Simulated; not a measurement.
# BH₄O (doublet): trial inputs and their diagnosis at distance B1–H4 along a hydrogen transfer = 1.437 Å

2 inputs are run for BH₄O (doublet) as typed; the log has to tell whether the result can be used and what must change.

The runs use an electronic-structure code, Gaussian basis; the settings change from run to run.

5 further runs of the same task are left out: 1 for a mislabelled method, 2 that didn't finish, 2 set aside as unsound or not needed.

### 1 The geometry

The geometry derives from fragments relaxed apart (PBE0/def2-TZVP) and kept rigid, so it is no stationary point. A hydrogen atom is moved between rigid fragments.

6 atoms, charge 0, spin multiplicity 2.

Atoms are counted from 1 here; the program's logs count them from 0.

Bond lengths: B1–H2 1.193 Å, B1–H3 1.193 Å, B1–H4 1.437 Å, H4–O5 1.088 Å, O5–H6 0.973 Å. Angles: H2–B1–H3 120.0°, H2–B1–H4 120.0°, H3–B1–H4 120.0°, B1–H4–O5 180.0°, H4–O5–H6 105.0°.

As a file:

```xyz
6
charge 0, multiplicity 2
B    -1.4086    0.0307    0.0000
H    -2.0053    1.0643    0.0000
H    -2.0053   -1.0029    0.0000
H     0.0284    0.0307    0.0000
O     1.1164    0.0307    0.0000
H     1.3683   -0.9092    0.0000
```

### 2 Input 1

Input file in.yaml:

```yaml
crystal:
  periodic: [false, false, false]
  atoms:
    - {symbol: B, position_ang: [-1.408554, 0.030718, 0.000000]}
    - {symbol: H, position_ang: [-2.005287, 1.064290, 0.000000]}
    - {symbol: H, position_ang: [-2.005288, -1.002853, 0.000000]}
    - {symbol: H, position_ang: [0.028446, 0.030718, 0.000000]}
    - {symbol: O, position_ang: [1.116446, 0.030718, 0.000000]}
    - {symbol: H, position_ang: [1.368305, -0.909232, 0.000000]}
basis:
  gaussian: {orbitals: cc-pVDZ}
magnetization: {spin_polarized: false, initial_magnetization: 1}
correlation: {method: caspt2, electrons: outside_noble_gas}
accuracy: high
```

On the command line:

```sh
> dft run in.yaml --threads 1 --pin off --events-out ev --progress --plain --max-ram 2393MiB
```

Output:

```text
Error: YAML parse error: error: line 13 column 23: unknown variant `caspt2`, expected one of mp2, rpa, ccsd, ccsd_t, bccd, bccd_t, ccsdt, ccsdt_q, ccsdt_q_b, ccsdtq, fci, sc_nevpt2, fic_nevpt4_sd, fic_mrcisd_q, fic_mrcisd_q_relaxed
  --> <input>:13:23
   |
11 |   gaussian: {orbitals: cc-pVDZ}
12 | magnetization: {spin_polarized: false, initial_magnetization: 1}
13 | correlation: {method: caspt2, electrons: outside_noble_gas}
   |                       ^ unknown variant `caspt2`, expected one of mp2, rpa, ccsd, ccsd_t, bccd, bccd_t, ccsdt, ccsdt_q, ccsdt_q_b, ccsdtq, fci, sc_nevpt2, fic_nevpt4_sd, fic_mrcisd_q, fic_mrcisd_q_relaxed
14 | accuracy: high
   |
```

It took 0.03 s on 1 thread of Intel Xeon Platinum 8488C, shared host.

Diagnosis: The run was refused. The method's name isn't one that the program knows. Fix: name one from the list in the message.

### 3 Input 2

Input file in.yaml:

```yaml
crystal:
  periodic: [false, false, false]
  atoms:
    - {symbol: B, position_ang: [-1.408554, 0.030718, 0.000000]}
    - {symbol: H, position_ang: [-2.005287, 1.064290, 0.000000]}
    - {symbol: H, position_ang: [-2.005288, -1.002853, 0.000000]}
    - {symbol: H, position_ang: [0.028446, 0.030718, 0.000000]}
    - {symbol: O, position_ang: [1.116446, 0.030718, 0.000000]}
    - {symbol: H, position_ang: [1.368305, -0.909232, 0.000000]}
basis:
  gaussian: {orbitals: 6-31G}
magnetization: {spin_polarized: false, initial_magnetization: 1}
correlation: {method: mp2, frozen_orbitals: {B: 0}}
scf: {lower_state_search: light}
```

Launched as before.

Output:

```text
Functional definition: HF
  name "HF"
  cite "Fock, Z. Phys. 61, 126 (1930) doi:10.1007/BF01340294"
  parent pbe
  exchange = exact_x
  correlation = 0
Error: "frozen_orbitals" has no count for H
```

Run time: 0.03 s. Hardware: 1 thread of Intel Xeon Platinum 8488C, shared host.

Diagnosis: The run was refused. The frozen-orbital counts are incomplete or too large. To mend it, leave frozen_orbitals out, or give each element a count that its core has.

### 4 How the runs ended

| input | level | ended | cause | time |
| --- | --- | --- | --- | --- |
| 1 | 'caspt2'/cc-pVDZ | refused | the method's name isn't one that the program knows | 0.03 s |
| 2 | MP2 on ROHF/6-31G | refused | the frozen-orbital counts are incomplete or too large | 0.03 s |

2 refused.
